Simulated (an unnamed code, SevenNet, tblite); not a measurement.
## Rock-salt AgBr, lattice constant a

Reference value: 5.772 Å (measured, temperature not stated, no zero-point or thermal correction; as tabulated in Jana et al. (2018), arXiv:1803.03840).

Question: What do IPEA1-xTB, SevenNet-0, LDA, BLYP, PBE, revPBE, RPBE, PBE-D3(BJ), rVV10, HSE06, PBE0, Hartree–Fock give, and how far is each from the reference?

Answer: 
| level (code) | value (Å) | difference (%) |
|---|---|---|
| IPEA1-xTB (tblite) | 5.828 | +0.97 |
| SevenNet-0 | 5.854 | +1.42 |
| LDA (unnamed code) | 5.584 | -3.26 |
| BLYP (unnamed code) | 6.009 | +4.11 |
| PBE (unnamed code) | 5.841 | +1.20 |
| revPBE (unnamed code) | 5.949 | +3.07 |
| RPBE (unnamed code) | 5.994 | +3.85 |
| PBE-D3(BJ) (unnamed code) | 5.731 | -0.71 |
| rVV10 (unnamed code) | 5.831 | +1.02 |
| HSE06 (unnamed code) | 5.830 | +1.00 |
| PBE0 (unnamed code) | 5.825 | +0.92 |
| Hartree–Fock (unnamed code) | 6.247 | +8.23 |

Leaving aside IPEA1-xTB (doubt noted below): The reference's temperature isn't stated, so close values are not ranked against it. Off by more than 1.25 %, or 1.75 % on the side where a correction would as a rule narrow the miss (bounds picked here): Hartree–Fock (+8.23 %), BLYP (+4.11 %), RPBE (+3.85 %), LDA (-3.26 %), revPBE (+3.07 %), SevenNet-0 (+1.42 %).

The reference isn't brought to a static lattice, while the calculations are for one, so the differences are not the levels' errors alone. A static lattice is as a rule a little smaller than the measured one.  IPEA1-xTB: this parameter set was refitted to ionisation energies, not structures. IPEA1-xTB: the run uses a supercell at the zone centre in place of a k mesh. BLYP, RPBE, Hartree–Fock: the cell's volume is over a tenth larger than the measured one, in the same rock-salt structure. Cutoffs and k meshes differ between the levels. The unnamed code's density-functional and Hartree–Fock values are scalar-relativistic unless marked +SOC, with PAW data made under PBE.

Machine-learned potentials (SevenNet-0) are trained on DFT data: a solid inside that data is no test of them.

Differences are worked out from the printed values.

The unnamed code is a quantum-chemistry and plane-wave program.
